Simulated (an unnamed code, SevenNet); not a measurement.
Equilibrium lattice constant a of rock-salt NaBr: levels of theory against measurement

Reference value: 5.926 Å (measured, low temperature, zero-point motion not removed; as tabulated in Doll and Stoll (1998), arXiv:cond-mat/9801031).

```json
[
 {"level (code)": "SevenNet-l3i5", "value (Å)": "6.040"},
 {"level (code)": "LDA (unnamed code)", "value (Å)": "5.785"},
 {"level (code)": "PBE (unnamed code)", "value (Å)": "6.036"},
 {"level (code)": "PBE-D3(BJ) (unnamed code)", "value (Å)": "5.898"},
 {"level (code)": "r²SCAN-D4 (unnamed code)", "value (Å)": "5.924"},
 {"level (code)": "PBE0 (unnamed code)", "value (Å)": "[?]"},
 {"level (code)": "Hartree–Fock (unnamed code)", "value (Å)": "[?]"}
]
```

Question: Complete the blanks.

Answer: 
- PBE0 (unnamed code), value (Å): 5.987
- Hartree–Fock (unnamed code), value (Å): 6.158

Differences against the reference: SevenNet-l3i5 +1.92 %, LDA -2.38 %, PBE +1.86 %, PBE-D3(BJ) -0.47 %, r²SCAN-D4 -0.03 %, PBE0 +1.03 %, Hartree–Fock +3.91 %.

Once the reference is moved by up to 0.33 % (a margin picked here for doubts on the reference and the settings, and for temperature and zero-point motion) and values within 0.10 % count as equal, the nearest can be r²SCAN-D4 (-0.03 %) or PBE-D3(BJ) (-0.47 %). Among them Hartree–Fock (+3.91 %) misses by most.

The measured value isn't corrected to a static lattice, so vibrations enter the comparison. A static lattice is as a rule a little smaller than the measured one.  Cutoffs and k meshes differ between the levels. The unnamed code's density-functional and Hartree–Fock values are scalar-relativistic unless marked +SOC, with PAW data made under PBE.

Machine-learned potentials (SevenNet-l3i5) are trained on DFT data: a solid inside that data is no test of them.

Differences are worked out from the printed values.
